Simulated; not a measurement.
# AlCl2 (doublet): PBE, r2SCAN, B97M-V, PBE0, B3LYP over vertical spin and charge gaps and displaced geometries, cc-pVDZ

How well do these functionals follow the top wave-function level for AlCl2 (doublet) over vertical spin and charge gaps and displaced geometries?

The runs use an electronic-structure code, Gaussian basis; cc-pVDZ, all electrons in the functionals.

Plan: PBE, r2SCAN, B97M-V, PBE0, B3LYP, at charge 0, doublet; charge 0, quartet; charge 1, singlet; charge 1, triplet; displaced geometry v1; displaced geometry v2 (not every functional at every point).

29 further runs of the same task are left out: 12 for a known fault of the program, 5 that didn't finish, 12 set aside as unsound or not needed. Runs told in other sessions of the task aren't counted.

### 1 The geometry

The geometry is a PBE0/def2-TZVP stationary point (not a proven minimum).

3 atoms, charge 0, spin multiplicity 2.

Atoms are counted from 1 here; the program's logs count them from 0.

Bond lengths: Al1–Cl2 2.103 Å, Al1–Cl3 2.103 Å. Angles: Cl2–Al1–Cl3 119.0°.

As a file:

```xyz
3

Al    0.0000   -0.7734    0.0000
Cl    0.0000    0.2943   -1.8113
Cl    0.0000    0.2943    1.8113
```

No dispersion term is added; B97M-V holds VV10 nonlocal correlation. B3LYP takes the VWN-RPA correlation.

The geometry shown and the zero of energy belong to the point charge 0, doublet. The yardstick, UCCSDT(Q), and other wave-function levels (R restricted, U unrestricted, valence and pair active spaces) come from earlier runs.

### 2 PBE, charge 0, doublet

Contents of in.yaml:

```yaml
crystal:
  periodic: [false, false, false]
  atoms:
    - {symbol: Al, position_ang: [0.000000, -0.773386, 0.000000]}
    - {symbol: Cl, position_ang: [0.000000, 0.294293, -1.811338]}
    - {symbol: Cl, position_ang: [0.000000, 0.294293, 1.811338]}
basis:
  gaussian: {orbitals: cc-pVDZ}
magnetization: {spin_polarized: true, initial_magnetization: 1}
hamiltonian: {xc: {name: PBE}}
output: {orbitals: {seedname: orbitals}}
```

The run is started by

```bash
dft run in.yaml --threads 1 --pin off --events-out ev --progress --plain --max-ram 2393MiB
```

The program printed, shortened:

```text
Functional definition: PBE
  name "PBE"
  cite "Perdew, Burke & Ernzerhof, Phys. Rev. Lett. 77, 3865 (1996) doi:10.1103/PhysRevLett.77.3865"
  parent pbe
[...]
570 factors; integrals over basis functions are off by at most 4.7e-4 eV
[...]
mean field -31630.99130631 eV, -1162.4174902508 hartree, gradient 7.0e-6 eV, S^2 0.751812; 0 other end points of the search recorded, 0 dependent functions left out
reference -31630.99133885 eV, -1162.4174914466 hartree; 24, 23 occupied and 30, 31 virtual orbitals, 570 factors
Total energy: -31630.99133885 eV, -1162.4174914466 hartree
```

It took 0.81 s on 1 thread of Intel Xeon 6975P-C, shared host.

From the report: ⟨S²⟩ of the determinant 0.752 (pure doublet: 0.75).

### 3 PBE, charge 0, quartet

Changes to in.yaml since step 2:

```diff
@@ -8,3 +8,3 @@
   gaussian: {orbitals: cc-pVDZ}
-magnetization: {spin_polarized: true, initial_magnetization: 1}
+magnetization: {spin_polarized: true, initial_magnetization: 3}
 hamiltonian: {xc: {name: PBE}}
```

Same command.

The program printed, shortened:

```text
Functional definition: PBE
  name "PBE"
  cite "Perdew, Burke & Ernzerhof, Phys. Rev. Lett. 77, 3865 (1996) doi:10.1103/PhysRevLett.77.3865"
  parent pbe
[...]
570 factors; integrals over basis functions are off by at most 4.7e-4 eV
[...]
mean field -31625.33239154 eV, -1162.2095289690 hartree, gradient 4.4e-7 eV, S^2 3.751724; 12 other end points of the search recorded, 0 dependent functions left out
reference -31625.33242796 eV, -1162.2095303074 hartree; 25, 22 occupied and 29, 32 virtual orbitals, 570 factors
Total energy: -31625.33242796 eV, -1162.2095303074 hartree
```

It took 6 s on 1 thread of Intel Xeon 6975P-C, shared host.

From the report: ⟨S²⟩ of the determinant 3.752 (pure quartet: 3.75).

From charge 0, doublet: +5.659 eV.

### 4 PBE, charge 1, singlet

Changes to in.yaml since step 3:

```diff
@@ -8,3 +8,3 @@
   gaussian: {orbitals: cc-pVDZ}
-magnetization: {spin_polarized: true, initial_magnetization: 3}
+total_charge: 1
 hamiltonian: {xc: {name: PBE}}
```

Same command.

The program printed, shortened:

```text
Functional definition: PBE
  name "PBE"
  cite "Perdew, Burke & Ernzerhof, Phys. Rev. Lett. 77, 3865 (1996) doi:10.1103/PhysRevLett.77.3865"
  parent pbe
[...]
570 factors; integrals over basis functions are off by at most 4.7e-4 eV
[...]
mean field -31622.27333558 eV, -1162.0971107359 hartree, gradient 1.7e-5 eV, S^2 0.000000; 0 other end points of the search recorded, 0 dependent functions left out
reference -31622.27336767 eV, -1162.0971119153 hartree; 23, 23 occupied and 31, 31 virtual orbitals, 570 factors
Total energy: -31622.27336767 eV, -1162.0971119153 hartree
```

Run time: 0.54 s. Hardware: 1 thread of Intel Xeon 6975P-C, shared host.

From charge 0, doublet: +8.718 eV.

### 5 PBE, charge 1, triplet

Changes to in.yaml since step 4:

```diff
@@ -9,2 +9,3 @@
 total_charge: 1
+magnetization: {spin_polarized: true, initial_magnetization: 2}
 hamiltonian: {xc: {name: PBE}}
```

Launched as before.

The program printed, shortened:

```text
Functional definition: PBE
  name "PBE"
  cite "Perdew, Burke & Ernzerhof, Phys. Rev. Lett. 77, 3865 (1996) doi:10.1103/PhysRevLett.77.3865"
  parent pbe
[...]
570 factors; integrals over basis functions are off by at most 4.7e-4 eV
[...]
mean field -31619.88650394 eV, -1162.0093962910 hartree, gradient 4.4e-6 eV, S^2 2.002449; 11 other end points of the search recorded, 0 dependent functions left out
reference -31619.88653672 eV, -1162.0093974954 hartree; 24, 22 occupied and 30, 32 virtual orbitals, 570 factors
Total energy: -31619.88653672 eV, -1162.0093974954 hartree
```

Wall time 3.6 s (1 thread of Intel Xeon 6975P-C, shared host).

From the report: ⟨S²⟩ of the determinant 2.002 (pure triplet: 2.00).

From charge 0, doublet: +11.105 eV.

### 6 PBE, displaced geometry v1

Contents of in.yaml:

```yaml
crystal:
  periodic: [false, false, false]
  atoms:
    - {symbol: Al, position_ang: [-0.016768, -0.783174, 0.023513]}
    - {symbol: Cl, position_ang: [-0.017601, 0.268363, -1.798979]}
    - {symbol: Cl, position_ang: [0.030363, 0.327673, 1.781084]}
basis:
  gaussian: {orbitals: cc-pVDZ}
magnetization: {spin_polarized: true, initial_magnetization: 1}
hamiltonian: {xc: {name: PBE}}
output: {orbitals: {seedname: orbitals}}
```

Same command.

The program printed, shortened:

```text
Functional definition: PBE
  name "PBE"
  cite "Perdew, Burke & Ernzerhof, Phys. Rev. Lett. 77, 3865 (1996) doi:10.1103/PhysRevLett.77.3865"
  parent pbe
[...]
570 factors; integrals over basis functions are off by at most 4.6e-4 eV
[...]
mean field -31630.96865989 eV, -1162.4166580102 hartree, gradient 4.5e-5 eV, S^2 0.751774; 0 other end points of the search recorded, 0 dependent functions left out
reference -31630.96869230 eV, -1162.4166592015 hartree; 24, 23 occupied and 30, 31 virtual orbitals, 570 factors
Total energy: -31630.96869230 eV, -1162.4166592015 hartree
```

Wall time 0.81 s (1 thread of Intel Xeon 6975P-C, shared host).

From the report: ⟨S²⟩ of the determinant 0.752 (pure doublet: 0.75).

From charge 0, doublet: +0.023 eV.

### 7 PBE, displaced geometry v2

Contents of in.yaml:

```yaml
crystal:
  periodic: [false, false, false]
  atoms:
    - {symbol: Al, position_ang: [0.091678, -0.767708, -0.005435]}
    - {symbol: Cl, position_ang: [-0.073196, 0.308344, -1.805180]}
    - {symbol: Cl, position_ang: [0.003424, 0.275921, 1.809316]}
basis:
  gaussian: {orbitals: cc-pVDZ}
magnetization: {spin_polarized: true, initial_magnetization: 1}
hamiltonian: {xc: {name: PBE}}
output: {orbitals: {seedname: orbitals}}
```

Same command.

The program printed, shortened:

```text
Functional definition: PBE
  name "PBE"
  cite "Perdew, Burke & Ernzerhof, Phys. Rev. Lett. 77, 3865 (1996) doi:10.1103/PhysRevLett.77.3865"
  parent pbe
[...]
570 factors; integrals over basis functions are off by at most 4.5e-4 eV
[...]
mean field -31630.98559238 eV, -1162.4172802680 hartree, gradient 4.2e-5 eV, S^2 0.751803; 0 other end points of the search recorded, 0 dependent functions left out
reference -31630.98562491 eV, -1162.4172814634 hartree; 24, 23 occupied and 30, 31 virtual orbitals, 570 factors
Total energy: -31630.98562491 eV, -1162.4172814634 hartree
```

Wall time 0.81 s (1 thread of Intel Xeon 6975P-C, shared host).

From the report: ⟨S²⟩ of the determinant 0.752 (pure doublet: 0.75).

From charge 0, doublet: +0.006 eV.

### 8 r2SCAN, charge 0, doublet

Contents of in.yaml:

```yaml
crystal:
  periodic: [false, false, false]
  atoms:
    - {symbol: Al, position_ang: [0.000000, -0.773386, 0.000000]}
    - {symbol: Cl, position_ang: [0.000000, 0.294293, -1.811338]}
    - {symbol: Cl, position_ang: [0.000000, 0.294293, 1.811338]}
basis:
  gaussian: {orbitals: cc-pVDZ}
magnetization: {spin_polarized: true, initial_magnetization: 1}
hamiltonian: {xc: {name: r2SCAN}}
```

Launched as before.

The program printed, shortened:

```text
Functional definition: r2SCAN
  name "r2SCAN"
  cite "Furness, Kaplan, Ning, Perdew & Sun, J. Phys. Chem. Lett. 11, 8208 (2020) doi:10.1021/acs.jpclett.0c02405"
  cite "Furness, Kaplan, Ning, Perdew & Sun, J. Phys. Chem. Lett. 11, 9248 (2020) doi:10.1021/acs.jpclett.0c03077"
  parent r2scan
[...]
570 factors; integrals over basis functions are off by at most 4.7e-4 eV
[...]
mean field -31642.75504748 eV, -1162.8497997650 hartree, gradient 1.4e-5 eV, S^2 0.752716; 0 other end points of the search recorded, 0 dependent functions left out
reference -31642.75505914 eV, -1162.8498001937 hartree; 24, 23 occupied and 30, 31 virtual orbitals, 570 factors
Total energy: -31642.75505914 eV, -1162.8498001937 hartree
```

It took 1.7 s on 1 thread of Intel Xeon 6975P-C, shared host.

From the report: ⟨S²⟩ of the determinant 0.753 (pure doublet: 0.75).

### 9 r2SCAN, charge 0, quartet

Changes to in.yaml since step 8:

```diff
@@ -8,3 +8,4 @@
   gaussian: {orbitals: cc-pVDZ}
-magnetization: {spin_polarized: true, initial_magnetization: 1}
+magnetization: {spin_polarized: true, initial_magnetization: 3}
 hamiltonian: {xc: {name: r2SCAN}}
+output: {forces: true}
```

Same command.

The program printed:

```text
Functional definition: r2SCAN
  name "r2SCAN"
  cite "Furness, Kaplan, Ning, Perdew & Sun, J. Phys. Chem. Lett. 11, 8208 (2020) doi:10.1021/acs.jpclett.0c02405"
  cite "Furness, Kaplan, Ning, Perdew & Sun, J. Phys. Chem. Lett. 11, 9248 (2020) doi:10.1021/acs.jpclett.0c03077"
  parent r2scan
  parameter k0 = 0.174
  parameter k1 = 0.065
  parameter a1 = 4.9479
  exchange = r2scan_x(k0 = k0, k1 = k1, a1 = a1)
  correlation = r2scan_c
570 factors; integrals over basis functions are off by at most 4.7e-4 eV
mean field evaluation 1: about -31636.6371 eV, gradient 5.7e0 eV
mean field evaluation 2: about -31636.8141 eV, gradient 4.5e0 eV
mean field evaluation 4: about -31636.9426 eV, gradient 3.6e-1 eV
mean field evaluation 8: about -31636.9456 eV, gradient 9.6e-2 eV
mean field evaluation 16: about -31636.9448 eV, gradient 3.0e-1 eV
mean field evaluation 32: about -31636.9457 eV, gradient 2.2e-5 eV
mean field evaluation 64: about -31636.9353 eV, gradient 9.5e-7 eV
mean field evaluation 96: about -31636.4884 eV, gradient 4.3e-1 eV
mean field -31636.94567305 eV, -1162.6363091925 hartree, gradient 2.5e-6 eV, S^2 3.754164; 15 other end points of the search recorded, 0 dependent functions left out
the calculation of the forces begins
reference -31636.94568597 eV, -1162.6363096674 hartree; 25, 22 occupied and 29, 32 virtual orbitals, 570 factors
Total energy: -31636.94568597 eV, -1162.6363096674 hartree
Atom 0 at     0.000000    -0.773386     0.000000 Å, force    -0.000000    -3.591206     0.000000 eV/Å
Atom 1 at     0.000000     0.294293    -1.811338 Å, force     0.000000     1.795603    -2.040947 eV/Å
Atom 2 at     0.000000     0.294293     1.811338 Å, force     0.000000     1.795603     2.040947 eV/Å
Dipole moment:    -0.014518     0.237850     0.000000 e Å
```

Run time: 27 s. Hardware: 1 thread of Intel Xeon 6975P-C, shared host.

From the report: ⟨S²⟩ of the determinant 3.754 (pure quartet: 3.75).

From charge 0, doublet: +5.809 eV.

### 10 r2SCAN, charge 1, singlet

Changes to in.yaml since step 9:

```diff
@@ -8,3 +8,3 @@
   gaussian: {orbitals: cc-pVDZ}
-magnetization: {spin_polarized: true, initial_magnetization: 3}
+total_charge: 1
 hamiltonian: {xc: {name: r2SCAN}}
```

The command is unchanged.

The program printed, shortened:

```text
Functional definition: r2SCAN
  name "r2SCAN"
  cite "Furness, Kaplan, Ning, Perdew & Sun, J. Phys. Chem. Lett. 11, 8208 (2020) doi:10.1021/acs.jpclett.0c02405"
  cite "Furness, Kaplan, Ning, Perdew & Sun, J. Phys. Chem. Lett. 11, 9248 (2020) doi:10.1021/acs.jpclett.0c03077"
  parent r2scan
[...]
570 factors; integrals over basis functions are off by at most 4.7e-4 eV
[...]
reference -31633.81538478 eV, -1162.5212732204 hartree; 23, 23 occupied and 31, 31 virtual orbitals, 570 factors
Total energy: -31633.81538478 eV, -1162.5212732204 hartree
Atom 0 at     0.000000    -0.773386     0.000000 Å, force     0.000000     2.278221    -0.000000 eV/Å
Atom 1 at     0.000000     0.294293    -1.811338 Å, force    -0.000000    -1.139110     0.495123 eV/Å
Atom 2 at     0.000000     0.294293     1.811338 Å, force    -0.000000    -1.139110    -0.495123 eV/Å
Dipole moment:     0.000000    -1.039290     0.000000 e Å
```

It took 1.3 s on 1 thread of Intel Xeon 6975P-C, shared host.

From charge 0, doublet: +8.940 eV.

### 11 r2SCAN, charge 1, triplet

Changes to in.yaml since step 10:

```diff
@@ -9,3 +9,3 @@
 total_charge: 1
+magnetization: {spin_polarized: true, initial_magnetization: 2}
 hamiltonian: {xc: {name: r2SCAN}}
-output: {forces: true}
```

The command is unchanged.

The program printed, shortened:

```text
Functional definition: r2SCAN
  name "r2SCAN"
  cite "Furness, Kaplan, Ning, Perdew & Sun, J. Phys. Chem. Lett. 11, 8208 (2020) doi:10.1021/acs.jpclett.0c02405"
  cite "Furness, Kaplan, Ning, Perdew & Sun, J. Phys. Chem. Lett. 11, 9248 (2020) doi:10.1021/acs.jpclett.0c03077"
  parent r2scan
[...]
570 factors; integrals over basis functions are off by at most 4.7e-4 eV
[...]
mean field -31631.36584613 eV, -1162.4312543354 hartree, gradient 2.1e-6 eV, S^2 2.005220; 11 other end points of the search recorded, 0 dependent functions left out
reference -31631.36585754 eV, -1162.4312547549 hartree; 24, 22 occupied and 30, 32 virtual orbitals, 570 factors
Total energy: -31631.36585754 eV, -1162.4312547549 hartree
```

It took 13 s on 1 thread of Intel Xeon 6975P-C, shared host.

From the report: ⟨S²⟩ of the determinant 2.005 (pure triplet: 2.00).

From charge 0, doublet: +11.389 eV.

### 12 r2SCAN, displaced geometry v1

Contents of in.yaml:

```yaml
crystal:
  periodic: [false, false, false]
  atoms:
    - {symbol: Al, position_ang: [-0.016768, -0.783174, 0.023513]}
    - {symbol: Cl, position_ang: [-0.017601, 0.268363, -1.798979]}
    - {symbol: Cl, position_ang: [0.030363, 0.327673, 1.781084]}
basis:
  gaussian: {orbitals: cc-pVDZ}
magnetization: {spin_polarized: true, initial_magnetization: 1}
hamiltonian: {xc: {name: r2SCAN}}
```

Same command.

The program printed, shortened:

```text
Functional definition: r2SCAN
  name "r2SCAN"
  cite "Furness, Kaplan, Ning, Perdew & Sun, J. Phys. Chem. Lett. 11, 8208 (2020) doi:10.1021/acs.jpclett.0c02405"
  cite "Furness, Kaplan, Ning, Perdew & Sun, J. Phys. Chem. Lett. 11, 9248 (2020) doi:10.1021/acs.jpclett.0c03077"
  parent r2scan
[...]
570 factors; integrals over basis functions are off by at most 4.6e-4 eV
[...]
mean field -31642.73784108 eV, -1162.8491674416 hartree, gradient 1.2e-5 eV, S^2 0.752656; 0 other end points of the search recorded, 0 dependent functions left out
reference -31642.73785269 eV, -1162.8491678685 hartree; 24, 23 occupied and 30, 31 virtual orbitals, 570 factors
Total energy: -31642.73785269 eV, -1162.8491678685 hartree
```

Wall time 1.7 s (1 thread of Intel Xeon 6975P-C, shared host).

From the report: ⟨S²⟩ of the determinant 0.753 (pure doublet: 0.75).

From charge 0, doublet: +0.017 eV.

### 13 r2SCAN, displaced geometry v2

Contents of in.yaml:

```yaml
crystal:
  periodic: [false, false, false]
  atoms:
    - {symbol: Al, position_ang: [0.091678, -0.767708, -0.005435]}
    - {symbol: Cl, position_ang: [-0.073196, 0.308344, -1.805180]}
    - {symbol: Cl, position_ang: [0.003424, 0.275921, 1.809316]}
basis:
  gaussian: {orbitals: cc-pVDZ}
magnetization: {spin_polarized: true, initial_magnetization: 1}
hamiltonian: {xc: {name: r2SCAN}}
output: {forces: true}
```

Same command.

The program printed:

```text
Functional definition: r2SCAN
  name "r2SCAN"
  cite "Furness, Kaplan, Ning, Perdew & Sun, J. Phys. Chem. Lett. 11, 8208 (2020) doi:10.1021/acs.jpclett.0c02405"
  cite "Furness, Kaplan, Ning, Perdew & Sun, J. Phys. Chem. Lett. 11, 9248 (2020) doi:10.1021/acs.jpclett.0c03077"
  parent r2scan
  parameter k0 = 0.174
  parameter k1 = 0.065
  parameter a1 = 4.9479
  exchange = r2scan_x(k0 = k0, k1 = k1, a1 = a1)
  correlation = r2scan_c
570 factors; integrals over basis functions are off by at most 4.5e-4 eV
mean field evaluation 1: about -31641.7716 eV, gradient 1.2e1 eV
mean field evaluation 2: about -31641.0151 eV, gradient 1.7e1 eV
mean field evaluation 4: about -31642.7528 eV, gradient 3.8e-1 eV
mean field evaluation 8: about -31642.7509 eV, gradient 6.5e-3 eV
mean field -31642.75086293 eV, -1162.8496459858 hartree, gradient 9.4e-6 eV, S^2 0.752701; 0 other end points of the search recorded, 0 dependent functions left out
the calculation of the forces begins
reference -31642.75087459 eV, -1162.8496464143 hartree; 24, 23 occupied and 30, 31 virtual orbitals, 570 factors
Total energy: -31642.75087459 eV, -1162.8496464143 hartree
Atom 0 at     0.091678    -0.767708    -0.005435 Å, force     0.075657    -0.653075    -0.120465 eV/Å
Atom 1 at    -0.073196     0.308344    -1.805180 Å, force    -0.045280     0.297442    -0.482853 eV/Å
Atom 2 at     0.003424     0.275921     1.809316 Å, force    -0.030378     0.355633     0.603318 eV/Å
Dipole moment:     0.036922    -0.308026     0.004674 e Å
```

Run time: 2 s. Hardware: 1 thread of Intel Xeon 6975P-C, shared host.

From the report: ⟨S²⟩ of the determinant 0.753 (pure doublet: 0.75).

From charge 0, doublet: +0.004 eV.

### 14 B97M-V, charge 0, doublet

Contents of in.yaml:

```yaml
crystal:
  periodic: [false, false, false]
  atoms:
    - {symbol: Al, position_ang: [0.000000, -0.773386, 0.000000]}
    - {symbol: Cl, position_ang: [0.000000, 0.294293, -1.811338]}
    - {symbol: Cl, position_ang: [0.000000, 0.294293, 1.811338]}
basis:
  gaussian: {orbitals: cc-pVDZ}
magnetization: {spin_polarized: true, initial_magnetization: 1}
hamiltonian: {xc: {name: B97M-V}}
```

Launched as before.

The program printed, shortened:

```text
Functional definition: B97M-V
  name "B97M-V"
  cite "Mardirossian & Head-Gordon, J. Chem. Phys. 142, 074111 (2015) doi:10.1063/1.4907719"
  cite "Becke, J. Chem. Phys. 107, 8554 (1997) doi:10.1063/1.475007"
  cite "Vydrov & Van Voorhis, J. Chem. Phys. 133, 244103 (2010) doi:10.1063/1.3521275"
  # Of w^i u^j: cxij and so on, Table III.
[...]
  gx(w, u) = cx00 + cx01*u + cx02*u^2 + (cx10 + cx11*u)*w
[...]
      + integral(e_c_pw_mod_opposite_spin*gos(b97_w_opposite, b97_u_opposite)) + vv10(b, c)
570 factors; integrals over basis functions are off by at most 4.7e-4 eV
[...]
mean field -31637.01728950 eV, -1162.6389410484 hartree, gradient 4.0e-5 eV, S^2 0.751669; 0 other end points of the search recorded, 0 dependent functions left out
reference -31637.01733538 eV, -1162.6389427346 hartree; 24, 23 occupied and 30, 31 virtual orbitals, 570 factors
Total energy: -31637.01733538 eV, -1162.6389427346 hartree
```

It took 3.1 s on 1 thread of Intel Xeon 6975P-C, shared host.

From the report: ⟨S²⟩ of the determinant 0.752 (pure doublet: 0.75).

### 15 B97M-V, displaced geometry v2

Contents of in.yaml:

```yaml
crystal:
  periodic: [false, false, false]
  atoms:
    - {symbol: Al, position_ang: [0.091678, -0.767708, -0.005435]}
    - {symbol: Cl, position_ang: [-0.073196, 0.308344, -1.805180]}
    - {symbol: Cl, position_ang: [0.003424, 0.275921, 1.809316]}
basis:
  gaussian: {orbitals: cc-pVDZ}
magnetization: {spin_polarized: true, initial_magnetization: 1}
hamiltonian: {xc: {name: B97M-V}}
```

Launched as before.

The program printed, shortened:

```text
Functional definition: B97M-V
  name "B97M-V"
  cite "Mardirossian & Head-Gordon, J. Chem. Phys. 142, 074111 (2015) doi:10.1063/1.4907719"
  cite "Becke, J. Chem. Phys. 107, 8554 (1997) doi:10.1063/1.475007"
  cite "Vydrov & Van Voorhis, J. Chem. Phys. 133, 244103 (2010) doi:10.1063/1.3521275"
  # Of w^i u^j: cxij and so on, Table III.
[...]
  gx(w, u) = cx00 + cx01*u + cx02*u^2 + (cx10 + cx11*u)*w
[...]
      + integral(e_c_pw_mod_opposite_spin*gos(b97_w_opposite, b97_u_opposite)) + vv10(b, c)
570 factors; integrals over basis functions are off by at most 4.5e-4 eV
[...]
mean field -31637.01308327 eV, -1162.6387864727 hartree, gradient 2.6e-5 eV, S^2 0.751665; 0 other end points of the search recorded, 0 dependent functions left out
reference -31637.01312915 eV, -1162.6387881586 hartree; 24, 23 occupied and 30, 31 virtual orbitals, 570 factors
Total energy: -31637.01312915 eV, -1162.6387881586 hartree
```

Run time: 2.7 s. Hardware: 1 thread of Intel Xeon 6975P-C, shared host.

From the report: ⟨S²⟩ of the determinant 0.752 (pure doublet: 0.75).

From charge 0, doublet: +0.004 eV.

### 16 PBE0, charge 0, doublet

Contents of in.yaml:

```yaml
crystal:
  periodic: [false, false, false]
  atoms:
    - {symbol: Al, position_ang: [0.000000, -0.773386, 0.000000]}
    - {symbol: Cl, position_ang: [0.000000, 0.294293, -1.811338]}
    - {symbol: Cl, position_ang: [0.000000, 0.294293, 1.811338]}
basis:
  gaussian: {orbitals: cc-pVDZ}
magnetization: {spin_polarized: true, initial_magnetization: 1}
hamiltonian: {xc: {name: PBE0}}
output: {orbitals: {seedname: orbitals}}
```

The command is unchanged.

The program printed, shortened:

```text
Functional definition: PBE0
  name "PBE0"
  cite "Adamo & Barone, J. Chem. Phys. 110, 6158 (1999) doi:10.1063/1.478522"
  cite "Perdew, Burke & Ernzerhof, Phys. Rev. Lett. 77, 3865 (1996) doi:10.1103/PhysRevLett.77.3865"
  parent pbe
[...]
570 factors; integrals over basis functions are off by at most 4.7e-4 eV
[...]
mean field -31633.75543580 eV, -1162.5190701363 hartree, gradient 3.3e-5 eV, S^2 0.751893; 0 other end points of the search recorded, 0 dependent functions left out
reference -31633.75546034 eV, -1162.5190710378 hartree; 24, 23 occupied and 30, 31 virtual orbitals, 570 factors
Total energy: -31633.75546034 eV, -1162.5190710378 hartree
```

Wall time 1.2 s (1 thread of Intel Xeon 6975P-C, shared host).

From the report: ⟨S²⟩ of the determinant 0.752 (pure doublet: 0.75).

[end of part 1 of 2]
